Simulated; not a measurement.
# CH4 (triplet): one geometry, many settings at distance H1–H2 along a hydrogen transfer = 1.119 Å

Aim: run CH4 (triplet) at one geometry under a spread of methods and options, and see what each costs and gives.

Method: the settings change from run to run; program: unnamed code, Gaussian basis.

7 further runs of the same task are left out: 5 that didn't finish, 2 set aside as unsound or not needed.

**1. The geometry**

The geometry derives from fragments relaxed apart (PBE0/def2-TZVP) and kept rigid, so it is no stationary point. A hydrogen atom is moved between rigid fragments.

5 atoms, charge 0, spin multiplicity 3.

Atoms are counted from 1 here; the program's logs count them from 0.

Bond lengths: H2–C3 1.239 Å, C3–H4 1.079 Å, C3–H5 1.079 Å. Angles: H2–C3–H4 112.6°, H2–C3–H5 112.6°, H4–C3–H5 134.8°.

**2. CISD/def2-mTZVP**

Contents of in.yaml:

```yaml
crystal:
  periodic: [false, false, false]
  atoms:
    - {symbol: H, position_ang: [-2.184084, 0.000000, 0.000000]}
    - {symbol: H, position_ang: [-1.065084, 0.000000, 0.000000]}
    - {symbol: C, position_ang: [0.173916, 0.000000, 0.000000]}
    - {symbol: H, position_ang: [0.588384, 0.000000, 0.996161]}
    - {symbol: H, position_ang: [0.588384, 0.000000, -0.996161]}
basis:
  gaussian: {orbitals: def2-mTZVP}
magnetization: {spin_polarized: false, initial_magnetization: 2}
correlation: {active_space: {ras: {orbitals: [3, 2, 25], electrons: 8, max_holes: 2, max_particles: 2}, fixed_orbitals: true}}
accuracy: high
output: {forces: true}
```

Started as:

```console
$ dft run in.yaml --threads 1 --pin off --events-out ev --progress --plain --max-ram 2393MiB
```

Log:

```text
Functional definition: HF
  name "HF"
  cite "Fock, Z. Phys. 61, 126 (1930) doi:10.1007/BF01340294"
  parent pbe
  exchange = exact_x
  correlation = 0
603 factors; integrals over basis functions are off by at most 3.7e-9 eV
mean field evaluation 1: about -1088.1955 eV, gradient 1.3e1 eV
mean field evaluation 2: about -1088.1960 eV, gradient 1.3e1 eV
mean field evaluation 4: about -1089.0715 eV, gradient 2.5e0 eV
mean field evaluation 8: about -1089.1417 eV, gradient 5.7e-3 eV
mean field -1089.14168785 eV, -40.0252187816 hartree, gradient 1.9e-8 eV, S^2 2.000000; 0 other end points of the search recorded, 0 dependent functions left out
reference -1089.14168785 eV, -40.0252187816 hartree; 6, 4 occupied and 25, 27 virtual orbitals, 603 factors
state -1093.14418288 eV, -40.1723077612 hartree
the calculation of the forces begins
mean field evaluation 16: about -1089.1417 eV, gradient 1.9e-8 eV
Total energy: -1093.14418288 eV, -40.1723077612 hartree
Atom 0 at    -2.184084     0.000000     0.000000 Å, force    -0.583235    -0.000000     0.000000 eV/Å
Atom 1 at    -1.065084     0.000000     0.000000 Å, force     2.113785     0.000000    -0.000000 eV/Å
Atom 2 at     0.173916     0.000000     0.000000 Å, force    -2.662070    -0.000000    -0.000000 eV/Å
Atom 3 at     0.588384     0.000000     0.996161 Å, force     0.565760     0.000000    -0.336220 eV/Å
Atom 4 at     0.588384     0.000000    -0.996161 Å, force     0.565760     0.000000     0.336220 eV/Å
Dipole moment:     0.103110    -0.000000    -0.000000 e Å
```

Wall time 0.72 s (1 thread of AMD EPYC 9R45, shared host).

From the report: 14,342 determinants.

**3. CCSDT(Q) on ROHF/6-31G**

Changes to in.yaml since step 2:

```diff
@@ -9,6 +9,5 @@
 basis:
-  gaussian: {orbitals: def2-mTZVP}
+  gaussian: {orbitals: 6-31G}
 magnetization: {spin_polarized: false, initial_magnetization: 2}
-correlation: {active_space: {ras: {orbitals: [3, 2, 25], electrons: 8, max_holes: 2, max_particles: 2}, fixed_orbitals: true}}
-accuracy: high
-output: {forces: true}
+correlation: {method: ccsdt_q, electrons: outside_noble_gas}
+scf: {lower_state_search: off}
```

Launched as before.

Log, cut to the lines that bear on the results:

```text
Functional definition: HF
  name "HF"
  cite "Fock, Z. Phys. 61, 126 (1930) doi:10.1007/BF01340294"
  parent pbe
[...]
385 factors; integrals over basis functions are off by at most 2.1e-7 eV
[...]
mean field -1088.50745227 eV, -40.0019110541 hartree, gradient 1.7e-6 eV, S^2 2.000000; 0 other end points of the search recorded, 0 dependent functions left out
1 core orbitals not correlated: weight in the atoms' cores, before any rotation towards them, 1.000 or more for the frozen orbitals, at most 0.000 for the correlated occupied ones
reference -1088.50745227 eV, -40.0019110541 hartree; 5, 3 occupied and 11, 13 virtual orbitals, 385 factors
second order -2.25149642 eV of doubles, -0.13805413 eV of singles
cycle   1  -2.79100236 eV  change   -4.0e-1 eV  update   5.1e-2
[...]
cycle  14  -3.05247683 eV  change    2.5e-7 eV  update   1.1e-7
perturbative correction -0.00278407 eV, -0.0001023126 hartree
Total energy: -1091.56271316 eV, -40.1141898210 hartree
Checks for a lower state left out: stability, starts, cluster_reference, orbital_swaps, neighbouring_geometries, increment
```

Wall time 1.5 s (1 thread of AMD EPYC 9R45, shared host).

From the report: correlation -3.0553 eV; T1 0.029; largest double amplitude 0.07.

**4. BCCD on UHF/6-31G**

Changes to in.yaml since step 3:

```diff
@@ -10,4 +10,4 @@
   gaussian: {orbitals: 6-31G}
-magnetization: {spin_polarized: false, initial_magnetization: 2}
-correlation: {method: ccsdt_q, electrons: outside_noble_gas}
-scf: {lower_state_search: off}
+magnetization: {spin_polarized: true, initial_magnetization: 2}
+hamiltonian: {pseudopotentials: {relativity: scalar}}
+correlation: {method: bccd, electrons: all, diis_vectors: 2}
```

Launched as before.

Log, cut to the lines that bear on the results:

```text
Functional definition: HF
  name "HF"
  cite "Fock, Z. Phys. 61, 126 (1930) doi:10.1007/BF01340294"
  parent pbe
[...]
255 factors; integrals over basis functions are off by at most 5.1e-4 eV
[...]
mean field -1089.21302385 eV, -40.0278403315 hartree, gradient 3.1e-6 eV, S^2 2.045936; 1 other end points of the search recorded, 0 dependent functions left out
reference -1089.21302385 eV, -40.0278403315 hartree; 6, 4 occupied and 11, 13 virtual orbitals, 255 factors
second order -2.14238908 eV of doubles, -0.00000000 eV of singles
cycle   1  -2.51433885 eV  change   -3.7e-1 eV  update   4.5e-2
[...]
cycle  12  -2.71781407 eV  change    4.3e-6 eV  update   2.2e-6
Total energy: -1091.93083792 eV, -40.1277181564 hartree
Relativity: scalar
```

Run time: 0.21 s. Hardware: 1 thread of AMD EPYC 9R45, shared host.

From the report: ⟨S²⟩ of the determinant 2.046 (pure triplet: 2.00); correlation -2.7178 eV; largest double amplitude 0.06.

**5. CCSDT(Q)/B on ROHF/6-31G**

Changes to in.yaml since step 4:

```diff
@@ -10,4 +10,5 @@
   gaussian: {orbitals: 6-31G}
-magnetization: {spin_polarized: true, initial_magnetization: 2}
-hamiltonian: {pseudopotentials: {relativity: scalar}}
-correlation: {method: bccd, electrons: all, diis_vectors: 2}
+magnetization: {spin_polarized: false, initial_magnetization: 2}
+correlation: {method: ccsdt_q_b, electrons: valence, diis_vectors: 4}
+accuracy: high
+output: {forces: true}
```

Launched as before.

Log, cut to the lines that bear on the results:

```text
Functional definition: HF
  name "HF"
  cite "Fock, Z. Phys. 61, 126 (1930) doi:10.1007/BF01340294"
  parent pbe
[...]
401 factors; integrals over basis functions are off by at most 2.3e-9 eV
[...]
mean field -1088.50745229 eV, -40.0019110549 hartree, gradient 2.3e-8 eV, S^2 2.000000; 1 other end points of the search recorded, 0 dependent functions left out
[...]
1 core orbitals not correlated: weight in the atoms' cores, before any rotation towards them, 1.000 or more for the frozen orbitals, at most 0.000 for the correlated occupied ones
reference -1088.50745229 eV, -40.0019110549 hartree; 5, 3 occupied and 11, 13 virtual orbitals, 401 factors
second order -2.25149643 eV of doubles, -0.13805413 eV of singles
cycle   1  -2.79100230 eV  change   -4.0e-1 eV  update   5.1e-2
[...]
cycle  22  -3.05247675 eV  change  -5.5e-10 eV  update  4.2e-10
perturbative correction -0.00278407 eV, -0.0001023128 hartree
[...]
Total energy: -1091.56271311 eV, -40.1141898192 hartree
Atom 0 at    -2.184084     0.000000     0.000000 Å, force    -0.508009    -0.000000    -0.000000 eV/Å
Atom 1 at    -1.065084     0.000000     0.000000 Å, force     1.573827     0.000000     0.000000 eV/Å
Atom 2 at     0.173916     0.000000     0.000000 Å, force    -2.551257    -0.000000    -0.000000 eV/Å
Atom 3 at     0.588384     0.000000     0.996161 Å, force     0.742720    -0.000000     0.072519 eV/Å
Atom 4 at     0.588384     0.000000    -0.996161 Å, force     0.742720     0.000000    -0.072519 eV/Å
Dipole moment:     0.106003    -0.000000    -0.000000 e Å
```

Run time: 5.5 s. Hardware: 1 thread of AMD EPYC 9R45, shared host.

From the report: correlation -3.0553 eV; T1 0.029; largest double amplitude 0.07.

**6. The runs in one table**

Where basis and cores are those of an earlier FCI/6-31G run (-1091.5630 eV), and the state is the same kind, the miss against it is given.

```csv
level,correlated,functions,energy (eV),from FCI (meV),time
CISD/def2-mTZVP,valence,31,-1093.1442,,0.72 s
CCSDT(Q) on ROHF/6-31G,outside noble gas,17,-1091.5627,0.3,1.5 s
BCCD on UHF/6-31G (relativity set),all,17,-1091.9308,,0.21 s
CCSDT(Q)/B on ROHF/6-31G,valence,17,-1091.5627,0.3,5.5 s
```

**7. Summary of results**

| quantity | value |
| --- | --- |
| runs | 4 |
| quickest | BCCD on UHF/6-31G (relativity set), 0.21 s |
| slowest | CCSDT(Q)/B on ROHF/6-31G, 5.5 s |

In words: Total energies in different bases, with other cores or another treatment of relativity can't be set against each other. CCSDT(Q)/B on ROHF/6-31G took 26 times as long as BCCD on UHF/6-31G (relativity set); the jobs differ in more than the method. 
